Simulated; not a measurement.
In r²SCAN (plane waves, PAW), CsCl in the CsCl type structure (Pm-3m) relaxes to a = 4.140 Å. Cs has 8 nearest neighbours from 3.59 Å (cubic); Cl has 8 nearest neighbours from 3.59 Å (cubic). Its formation energy from the elements is -2.19 eV/atom, with no fitted shifts.

The Kohn–Sham gap is 5.91 eV (direct). The valence maximum lies at Γ and the conduction minimum at Γ. The screened hybrid HSE06 puts the gap at 6.53 eV. Gap from r²SCAN with spin–orbit coupling: 5.85 eV.

An equation-of-state fit gives a bulk modulus of 183 kbar. Bader charges are Cs +0.85, Cl -0.85 e.

Measured, for comparison: B₀ (GPa) 18.2 [room temperature; as given in arXiv:1605.08080] against 18.3; ΔH_f (eV/atom) -2.29 [room temperature; 298 K; as given in McBride, Gordon, Reno, NASA TM-4513 (1993)] against -2.19. The calculation is for a static lattice.

The cell was relaxed with r²SCAN under the symmetry of its start. The references are the lowest solids computed at this level, not always the standard phases (solids in place of the gases). Spin–orbit coupling is left out wherever it is not named.

Potentials: the earlier of the program's two PAW sets. The files were generated under PBE; for other functionals the program regenerates the frozen cores, and for LDA and PBEsol the local potential too.
